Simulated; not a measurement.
# CH₃Al (singlet): correlated methods under varied settings at distance Al1–H3 = 3.444 Å

What do other methods and options give for CH₃Al (singlet) at this geometry, and how long do they take?

Computed with an electronic-structure code, Gaussian basis. Level: the settings change from run to run.

23 further runs of the same task are left out: 2 for a known fault of the program, 16 that didn't finish, 5 set aside as unsound or not needed.

## 1. The system

The geometry derives from a PBE0/def2-TZVP stationary point (not a proven minimum). One bond is set to the value named and the two fragments are kept rigid.

5 atoms, charge 0, spin multiplicity 1.

Atoms are counted from 1 here; the program's logs count them from 0.

Bond lengths: Al1–C2 1.845 Å, Al1–H4 1.583 Å, C2–H5 1.084 Å. Angles: C2–Al1–H4 115.2°, Al1–C2–H5 180.0°.

## 2. MP2 on UHF/def2-mTZVP

File in.yaml:

```yaml
crystal:
  periodic: [false, false, false]
  atoms:
    - {symbol: Al, position_ang: [0.000000, -0.040411, 0.546399]}
    - {symbol: C, position_ang: [0.000000, -0.040411, -1.298648]}
    - {symbol: H, position_ang: [0.000000, 3.076616, 2.011075]}
    - {symbol: H, position_ang: [0.000000, -1.472887, 1.219513]}
    - {symbol: H, position_ang: [0.000000, -0.040411, -2.382337]}
basis:
  gaussian: {orbitals: def2-mTZVP, point_charges: [{charge: 0.50, position_ang: [3.641, -0.244, -0.717]}]}
magnetization: {spin_polarized: true, initial_magnetization: 0}
correlation: {method: mp2, electrons: all}
accuracy: high
output: {forces: true}
```

Command:

```
> dft run in.yaml --threads 1 --pin off --events-out ev --progress --plain --max-ram 2393MiB
```

The log of the run, shortened:

```text
Functional definition: HF
  name "HF"
  cite "Fock, Z. Phys. 61, 126 (1930) doi:10.1007/BF01340294"
  parent pbe
[...]
946 factors; integrals over basis functions are off by at most 3.8e-9 eV
[...]
mean field -7655.45274929 eV, -281.3326994842 hartree, gradient 8.2e-8 eV, S^2 1.909613; 12 other end points of the search recorded, 0 dependent functions left out
reference -7655.45274929 eV, -281.3326994842 hartree; 11, 11 occupied and 39, 39 virtual orbitals, 946 factors
second order -5.72377271 eV of doubles, -0.00000000 eV of singles
[...]
Total energy: -7661.17652200 eV, -281.5430442515 hartree
Atom 0 at     0.000000    -0.040411     0.546399 Å, force    -0.061864    -0.121968     0.515731 eV/Å
Atom 1 at     0.000000    -0.040411    -1.298648 Å, force     0.127699    -0.466482    -0.872956 eV/Å
Atom 2 at     0.000000     3.076616     2.011075 Å, force    -0.010961     0.241529     0.110010 eV/Å
Atom 3 at     0.000000    -1.472887     1.219513 Å, force    -0.021063    -0.006248     0.124370 eV/Å
Atom 4 at     0.000000    -0.040411    -2.382337 Å, force    -0.030066     0.354056     0.170375 eV/Å
Dipole moment:    -0.175553     0.128702     0.057876 e Å
```

Run time: 3.7 s. Hardware: 1 thread of Arm Neoverse V1, shared host.

From the report: ⟨S²⟩ of the determinant 1.910 (pure singlet: 0.00). The determinant is far from a pure spin state, so its energy mixes those of several spin states (harmless only where they are near-degenerate, as at dissociation).

## 3. BCCD on RHF/cc-pVDZ

Changes to in.yaml since step 2:

```diff
@@ -9,6 +9,6 @@
 basis:
-  gaussian: {orbitals: def2-mTZVP, point_charges: [{charge: 0.50, position_ang: [3.641, -0.244, -0.717]}]}
-magnetization: {spin_polarized: true, initial_magnetization: 0}
-correlation: {method: mp2, electrons: all}
-accuracy: high
+  gaussian: {orbitals: cc-pVDZ}
+magnetization: {spin_polarized: false}
+hamiltonian: {pseudopotentials: {relativity: none}}
+correlation: {method: bccd, electrons: all}
 output: {forces: true}
```

Launched as before.

The log of the run, shortened:

```text
Functional definition: HF
  name "HF"
  cite "Fock, Z. Phys. 61, 126 (1930) doi:10.1007/BF01340294"
  parent pbe
[...]
444 factors; integrals over basis functions are off by at most 9.2e-4 eV
[...]
mean field -7651.88643690 eV, -281.2016399213 hartree, gradient 2.4e-6 eV, S^2 0.000000; 9 other end points of the search recorded, 0 dependent functions left out; unrestricted orbitals would lower it
[...]
determinant -7651.88643690 eV, -281.2016399213 hartree, with singles and doubles -7659.13802021 eV, -281.4681306926 hartree
determinant -7651.05066241 eV, -281.1709257750 hartree, with singles and doubles -7657.92700520 eV, -281.4236267118 hartree
unrestricted determinant -7655.24603451 eV, -281.3251028560 hartree, S^2 1.9129
reference -7651.88643690 eV, -281.2016399213 hartree; 11, 11 occupied and 36, 36 virtual orbitals, 444 factors
second order -5.36332679 eV of doubles, -0.00000000 eV of singles
cycle   1  -6.21654712 eV  change    -1.1e0 eV  update   1.6e-1
[...]
cycle  24  -7.22951721 eV  change   -1.1e-7 eV  update   2.2e-7
WARN: the results are in doubt because among natural orbitals full CI differs from the method by -0.143 eV
[...]
Total energy: -7659.11595411 eV, -281.4673197783 hartree
Atom 0 at     0.000000    -0.040411     0.546399 Å, force    -0.000000     0.439853     0.122985 eV/Å
Atom 1 at     0.000000    -0.040411    -1.298648 Å, force    -0.000000    -0.049221     0.417790 eV/Å
Atom 2 at     0.000000     3.076616     2.011075 Å, force     0.000000    -0.632869    -0.309230 eV/Å
Atom 3 at     0.000000    -1.472887     1.219513 Å, force    -0.000000     0.090012     0.179755 eV/Å
Atom 4 at     0.000000    -0.040411    -2.382337 Å, force     0.000000     0.152225    -0.411300 eV/Å
Dipole moment:    -0.000000    -0.044705    -0.111397 e Å
In doubt: among natural orbitals full CI differs from the method by -0.143 eV
```

Run time: 8.5 s. Hardware: 1 thread of Arm Neoverse V1, shared host.

From the report: correlation -7.2295 eV; largest double amplitude 0.51. Mind the lines of doubt at the end of the log.

## 4. CCSDT(Q)/B on UHF/6-31G

Changes to in.yaml since step 3:

```diff
@@ -9,6 +9,6 @@
 basis:
-  gaussian: {orbitals: cc-pVDZ}
-magnetization: {spin_polarized: false}
-hamiltonian: {pseudopotentials: {relativity: none}}
-correlation: {method: bccd, electrons: all}
+  gaussian: {orbitals: 6-31G, point_charges: [{charge: 0.50, position_ang: [4.596, -0.997, 0.139]}]}
+magnetization: {spin_polarized: true, initial_magnetization: 0}
+correlation: {method: ccsdt_q_b, electrons: valence}
+scf: {lower_state_search: full}
 output: {forces: true}
```

The command is unchanged.

The log of the run:

```text
Functional definition: HF
  name "HF"
  cite "Fock, Z. Phys. 61, 126 (1930) doi:10.1007/BF01340294"
  parent pbe
  exchange = exact_x
  correlation = 0
606 factors; integrals over basis functions are off by at most 2.2e-7 eV
mean field evaluation 1: about -7643.9762 eV, gradient 2.4e1 eV
mean field evaluation 2: about -7643.9787 eV, gradient 2.4e1 eV
mean field evaluation 4: about -7649.8387 eV, gradient 4.6e0 eV
mean field evaluation 8: about -7650.3992 eV, gradient 2.6e-1 eV
mean field evaluation 16: about -7650.8436 eV, gradient 2.8e0 eV
mean field evaluation 32: about -7653.3894 eV, gradient 1.8e-6 eV
mean field evaluation 64: about -7650.4008 eV, gradient 2.8e-2 eV
mean field evaluation 96: about -7650.7345 eV, gradient 6.2e0 eV
mean field evaluation 128: about -7648.3019 eV, gradient 7.6e0 eV
mean field evaluation 160: about -7603.4796 eV, gradient 8.1e1 eV
mean field evaluation 192: about -7652.8710 eV, gradient 2.3e0 eV
mean field evaluation 224: about -7653.9044 eV, gradient 4.0e-1 eV
mean field evaluation 256: about -7651.0204 eV, gradient 5.5e0 eV
mean field evaluation 288: about -7653.2666 eV, gradient 6.5e-1 eV
mean field evaluation 320: about -7651.8770 eV, gradient 2.2e0 eV
mean field evaluation 352: about -7648.0661 eV, gradient 8.4e0 eV
mean field evaluation 384: about -7652.9133 eV, gradient 4.2e-1 eV
mean field evaluation 416: about -7651.0506 eV, gradient 9.7e0 eV
mean field evaluation 448: about -7653.3863 eV, gradient 2.5e-1 eV
mean field evaluation 480: about -7653.3892 eV, gradient 1.1e-2 eV
mean field evaluation 512: about -7652.9238 eV, gradient 6.5e-2 eV
mean field evaluation 544: about -7651.6187 eV, gradient 1.0e1 eV
mean field evaluation 576: about -7652.5788 eV, gradient 2.4e-3 eV
mean field evaluation 608: about -7652.6072 eV, gradient 1.1e0 eV
mean field evaluation 640: about -7652.2862 eV, gradient 1.4e0 eV
mean field evaluation 672: about -7651.2780 eV, gradient 7.7e-3 eV
mean field evaluation 704: about -7652.2598 eV, gradient 6.1e-1 eV
mean field evaluation 736: about -7651.2780 eV, gradient 2.2e-3 eV
mean field evaluation 768: about -7647.5279 eV, gradient 6.4e0 eV
mean field evaluation 800: about -7652.4690 eV, gradient 3.1e-2 eV
mean field -7653.91600738 eV, -281.2762252607 hartree, gradient 2.6e-6 eV, S^2 1.896527; 25 other end points of the search recorded, 0 dependent functions left out
determinant -7653.91600738 eV, -281.2762252607 hartree, with singles and doubles -7656.67067910 eV, -281.3774575792 hartree
determinant -7653.38936023 eV, -281.2568713350 hartree, with singles and doubles -7656.57913401 eV, -281.3740933593 hartree
determinant -7652.92282603 eV, -281.2397265194 hartree, with singles and doubles -7655.87035323 eV, -281.3480461460 hartree
determinant -7652.57875142 eV, -281.2270820105 hartree, with singles and doubles -7656.18857046 eV, -281.3597404133 hartree
determinant -7652.50769844 eV, -281.2244708616 hartree, with singles and doubles -7656.19264276 eV, -281.3598900678 hartree
determinant -7652.25933408 eV, -281.2153436399 hartree, with singles and doubles -7656.27450051 eV, -281.3628982845 hartree
determinant -7652.24503335 eV, -281.2148180977 hartree, with singles and doubles -7656.25846988 eV, -281.3623091697 hartree
determinant -7651.27800426 eV, -281.1792804340 hartree, with singles and doubles -7654.25838989 eV, -281.2888075857 hartree
determinant -7650.40098814 eV, -281.1470506862 hartree, with singles and doubles -7655.90007731 eV, -281.3491384855 hartree
determinant -7653.91600738 eV, -281.2762252607 hartree, with singles and doubles -7656.74725236 eV, -281.3802715947 hartree
determinant -7653.38936023 eV, -281.2568713350 hartree, with singles and doubles -7656.70814389 eV, -281.3788343849 hartree
determinant -7652.57875142 eV, -281.2270820105 hartree, with singles and doubles -7656.23010953 eV, -281.3612669459 hartree
determinant -7652.50769844 eV, -281.2244708616 hartree, with singles and doubles -7656.25075145 eV, -281.3620255227 hartree
determinant -7652.25933408 eV, -281.2153436399 hartree, with singles and doubles -7656.26341394 eV, -281.3624908607 hartree
determinant -7652.24503335 eV, -281.2148180977 hartree, with singles and doubles -7656.26531426 eV, -281.3625606961 hartree
6 core orbitals not correlated: weight in the atoms' cores, before any rotation towards them, 1.000 or more for the frozen orbitals, at most 0.000 for the correlated occupied ones
reference -7653.38936023 eV, -281.2568713350 hartree; 5, 5 occupied and 17, 17 virtual orbitals, 606 factors
second order -2.17459307 eV of doubles, -0.00000000 eV of singles
cycle   1  -2.59907810 eV  change   -4.2e-1 eV  update   8.2e-2
cycle   2  -2.93002409 eV  change   -3.3e-1 eV  update   5.1e-2
cycle   3  -3.06721726 eV  change   -1.4e-1 eV  update   4.1e-2
cycle   4  -3.16925647 eV  change   -1.0e-1 eV  update   3.3e-2
cycle   5  -3.25723501 eV  change   -8.8e-2 eV  update   2.7e-2
cycle   6  -3.40724287 eV  change   -1.5e-1 eV  update   2.3e-2
cycle   7  -3.49183407 eV  change   -8.5e-2 eV  update   1.7e-2
cycle   8  -3.55755913 eV  change   -6.6e-2 eV  update   1.1e-2
cycle   9  -3.57824999 eV  change   -2.1e-2 eV  update   8.1e-3
cycle  10  -3.57663863 eV  change    1.6e-3 eV  update   6.3e-3
cycle  11  -3.59549441 eV  change   -1.9e-2 eV  update   5.6e-3
cycle  12  -3.59211986 eV  change    3.4e-3 eV  update   5.0e-3
cycle  13  -3.60029374 eV  change   -8.2e-3 eV  update   4.3e-3
cycle  14  -3.61572290 eV  change   -1.5e-2 eV  update   3.6e-3
cycle  15  -3.60767383 eV  change    8.0e-3 eV  update   2.6e-3
cycle  16  -3.61175962 eV  change   -4.1e-3 eV  update   2.0e-3
cycle  17  -3.61173796 eV  change    2.2e-5 eV  update   1.6e-3
cycle  18  -3.61309794 eV  change   -1.4e-3 eV  update   1.3e-3
cycle  19  -3.61296276 eV  change    1.4e-4 eV  update   1.1e-3
cycle  20  -3.61285899 eV  change    1.0e-4 eV  update   1.0e-3
cycle  21  -3.61306933 eV  change   -2.1e-4 eV  update   9.7e-4
cycle  22  -3.61313334 eV  change   -6.4e-5 eV  update   9.4e-4
cycle  23  -3.61300105 eV  change    1.3e-4 eV  update   9.4e-4
cycle  24  -3.61287520 eV  change    1.3e-4 eV  update   9.4e-4
cycle  25  -3.61251719 eV  change    3.6e-4 eV  update   9.4e-4
cycle  26  -3.61180456 eV  change    7.1e-4 eV  update   9.2e-4
cycle  27  -3.61058769 eV  change    1.2e-3 eV  update   9.0e-4
cycle  28  -3.60951494 eV  change    1.1e-3 eV  update   9.0e-4
cycle  29  -3.60818824 eV  change    1.3e-3 eV  update   9.0e-4
cycle  30  -3.60631435 eV  change    1.9e-3 eV  update   8.8e-4
cycle  31  -3.60339809 eV  change    2.9e-3 eV  update   8.3e-4
cycle  32  -3.59904847 eV  change    4.3e-3 eV  update   7.6e-4
cycle  33  -3.59495230 eV  change    4.1e-3 eV  update   6.6e-4
cycle  34  -3.59349465 eV  change    1.5e-3 eV  update   5.5e-4
cycle  35  -3.59230906 eV  change    1.2e-3 eV  update   4.4e-4
cycle  36  -3.59210486 eV  change    2.0e-4 eV  update   3.8e-4
cycle  37  -3.59176427 eV  change    3.4e-4 eV  update   2.7e-4
cycle  38  -3.59172791 eV  change    3.6e-5 eV  update   2.1e-4
cycle  39  -3.59150384 eV  change    2.2e-4 eV  update   1.6e-4
cycle  40  -3.59142322 eV  change    8.1e-5 eV  update   1.3e-4
cycle  41  -3.59142839 eV  change   -5.2e-6 eV  update   9.4e-5
cycle  42  -3.59149795 eV  change   -7.0e-5 eV  update   7.6e-5
cycle  43  -3.59154236 eV  change   -4.4e-5 eV  update   6.1e-5
cycle  44  -3.59155484 eV  change   -1.2e-5 eV  update   4.6e-5
cycle  45  -3.59153912 eV  change    1.6e-5 eV  update   3.6e-5
cycle  46  -3.59151532 eV  change    2.4e-5 eV  update   2.8e-5
cycle  47  -3.59150258 eV  change    1.3e-5 eV  update   2.3e-5
cycle  48  -3.59149722 eV  change    5.4e-6 eV  update   2.1e-5
cycle  49  -3.59149437 eV  change    2.9e-6 eV  update   1.8e-5
cycle  50  -3.59149597 eV  change   -1.6e-6 eV  update   1.6e-5
cycle  51  -3.59149394 eV  change    2.0e-6 eV  update   1.5e-5
cycle  52  -3.59148082 eV  change    1.3e-5 eV  update   1.4e-5
cycle  53  -3.59146950 eV  change    1.1e-5 eV  update   1.3e-5
cycle  54  -3.59146225 eV  change    7.3e-6 eV  update   1.1e-5
cycle  55  -3.59146099 eV  change    1.3e-6 eV  update   9.6e-6
cycle  56  -3.59146195 eV  change   -9.6e-7 eV  update   8.8e-6
cycle  57  -3.59146156 eV  change    3.9e-7 eV  update   8.3e-6
cycle  58  -3.59145994 eV  change    1.6e-6 eV  update   7.9e-6
cycle  59  -3.59145903 eV  change    9.1e-7 eV  update   7.7e-6
cycle  60  -3.59145944 eV  change   -4.1e-7 eV  update   7.7e-6
cycle  61  -3.59145962 eV  change   -1.9e-7 eV  update   7.7e-6
cycle  62  -3.59145978 eV  change   -1.5e-7 eV  update   7.8e-6
cycle  63  -3.59145792 eV  change    1.9e-6 eV  update   7.8e-6
cycle  64  -3.59145326 eV  change    4.7e-6 eV  update   7.8e-6
cycle  65  -3.59145441 eV  change   -1.2e-6 eV  update   8.1e-6
cycle  66  -3.59145416 eV  change    2.5e-7 eV  update   8.1e-6
cycle  67  -3.59145268 eV  change    1.5e-6 eV  update   8.1e-6
cycle  68  -3.59145337 eV  change   -6.9e-7 eV  update   8.2e-6
cycle  69  -3.59145320 eV  change    1.6e-7 eV  update   8.2e-6
cycle   1  -3.59145235 eV  update   8.1e-6
cycle   2  -3.59145261 eV  change   -2.6e-7 eV  update   7.8e-6
cycle   3  -3.59145283 eV  change   -2.2e-7 eV  update   7.8e-6
cycle   4  -3.59145253 eV  change    3.0e-7 eV  update   7.7e-6
cycle   5  -3.59145168 eV  change    8.5e-7 eV  update   7.7e-6
cycle   6  -3.59145096 eV  change    7.2e-7 eV  update   7.8e-6
cycle   7  -3.59144964 eV  change    1.3e-6 eV  update   7.7e-6
cycle   8  -3.59144514 eV  change    4.5e-6 eV  update   7.6e-6
cycle   9  -3.59143319 eV  change    1.2e-5 eV  update   7.4e-6
cycle  10  -3.59141205 eV  change    2.1e-5 eV  update   6.9e-6
cycle  11  -3.59138647 eV  change    2.6e-5 eV  update   6.4e-6
cycle  12  -3.59136126 eV  change    2.5e-5 eV  update   6.1e-6
cycle  13  -3.59133957 eV  change    2.2e-5 eV  update   5.5e-6
cycle  14  -3.59132387 eV  change    1.6e-5 eV  update   4.5e-6
cycle  15  -3.59131225 eV  change    1.2e-5 eV  update   3.4e-6
cycle  16  -3.59130730 eV  change    4.9e-6 eV  update   2.7e-6
cycle  17  -3.59130513 eV  change    2.2e-6 eV  update   2.3e-6
cycle  18  -3.59130420 eV  change    9.3e-7 eV  update   1.9e-6
cycle  19  -3.59130398 eV  change    2.2e-7 eV  update   1.6e-6
cycle  20  -3.59130367 eV  change    3.1e-7 eV  update   1.2e-6
cycle  21  -3.59130384 eV  change   -1.6e-7 eV  update   9.0e-7
cycle  22  -3.59130400 eV  change   -1.6e-7 eV  update   7.6e-7
cycle  23  -3.59130446 eV  change   -4.6e-7 eV  update   6.4e-7
cycle  24  -3.59130509 eV  change   -6.3e-7 eV  update   5.4e-7
cycle  25  -3.59130569 eV  change   -6.0e-7 eV  update   4.6e-7
cycle  26  -3.59130639 eV  change   -7.1e-7 eV  update   3.9e-7
cycle  27  -3.59130711 eV  change   -7.1e-7 eV  update   3.3e-7
cycle  28  -3.59130751 eV  change   -4.1e-7 eV  update   2.5e-7
cycle  29  -3.59130776 eV  change   -2.5e-7 eV  update   2.0e-7
cycle  30  -3.59130785 eV  change   -9.1e-8 eV  update   1.6e-7
cycle  31  -3.59130786 eV  change   -8.9e-9 eV  update   1.2e-7
cycle  32  -3.59130785 eV  change    9.9e-9 eV  update   9.3e-8
cycle  33  -3.59130782 eV  change    3.2e-8 eV  update   8.1e-8
cycle  34  -3.59130776 eV  change    6.0e-8 eV  update   7.2e-8
cycle  35  -3.59130769 eV  change    7.2e-8 eV  update   6.4e-8
cycle  36  -3.59130764 eV  change    4.5e-8 eV  update   6.0e-8
cycle  37  -3.59130760 eV  change    4.3e-8 eV  update   5.9e-8
cycle  38  -3.59130758 eV  change    2.2e-8 eV  update   5.8e-8
cycle  39  -3.59130756 eV  change    1.5e-8 eV  update   5.7e-8
cycle  40  -3.59130756 eV  change    5.2e-9 eV  update   5.6e-8
cycle  41  -3.59130756 eV  change  -7.2e-10 eV  update   5.5e-8
cycle  42  -3.59130756 eV  change    1.8e-9 eV  update   5.5e-8
cycle  43  -3.59130756 eV  change  -3.9e-10 eV  update   5.5e-8
cycle  44  -3.59130755 eV  change    1.7e-9 eV  update   5.5e-8
cycle  45  -3.59130755 eV  change   7.0e-11 eV  update   5.6e-8
cycle  46  -3.59130757 eV  change   -1.2e-8 eV  update   5.5e-8
cycle  47  -3.59130760 eV  change   -3.5e-8 eV  update   5.5e-8
cycle  48  -3.59130771 eV  change   -1.1e-7 eV  update   5.4e-8
cycle  49  -3.59130784 eV  change   -1.3e-7 eV  update   5.1e-8
perturbative correction -0.02439577 eV, -0.0008965281 hartree
the calculation of the forces begins
Total energy: -7657.00506385 eV, -281.3897459919 hartree
Atom 0 at     0.000000    -0.040411     0.546399 Å, force    -0.046685     0.423699     0.448058 eV/Å
Atom 1 at     0.000000    -0.040411    -1.298648 Å, force     0.013755    -0.690399    -0.523378 eV/Å
Atom 2 at     0.000000     3.076616     2.011075 Å, force    -0.004554     0.083511     0.040516 eV/Å
Atom 3 at     0.000000    -1.472887     1.219513 Å, force     0.016052    -0.374530     0.456237 eV/Å
Atom 4 at     0.000000    -0.040411    -2.382337 Å, force     0.007379     0.568734    -0.410863 eV/Å
Dipole moment:    -0.104838     0.087492     0.025570 e Å
```

Wall time 1.9 min (1 thread of Arm Neoverse V1, shared host); peak memory 0.35 GiB.

From the report: ⟨S²⟩ of the determinant 1.799 (pure singlet: 0.00); correlation -3.6157 eV; T1 0.117; largest double amplitude 0.45. The determinant is far from a pure spin state, so its energy mixes those of several spin states (harmless only where they are near-degenerate, as at dissociation).

## 5. All runs side by side

 † marks a result that the program doubts.

| level | correlated | functions | energy (eV) | time |
| --- | --- | --- | --- | --- |
| MP2 on UHF/def2-mTZVP (beside a point charge) | all | 50 | -7661.1765 | 3.7 s |
| BCCD on RHF/cc-pVDZ † | all | 47 | -7659.1160 | 8.5 s |
| CCSDT(Q)/B on UHF/6-31G (beside a point charge) | valence | 28 | -7657.0051 | 1.9 min |

## 6. Summary of results

| quantity | value |
| --- | --- |
| runs | 3 |
| quickest | MP2 on UHF/def2-mTZVP (beside a point charge), 3.7 s |
| slowest | CCSDT(Q)/B on UHF/6-31G (beside a point charge), 1.9 min |

What this shows: Total energies in different bases, with other cores or another treatment of relativity can't be set against each other. CCSDT(Q)/B on UHF/6-31G (beside a point charge) took 30 times as long as MP2 on UHF/def2-mTZVP (beside a point charge); the jobs differ in more than the method.
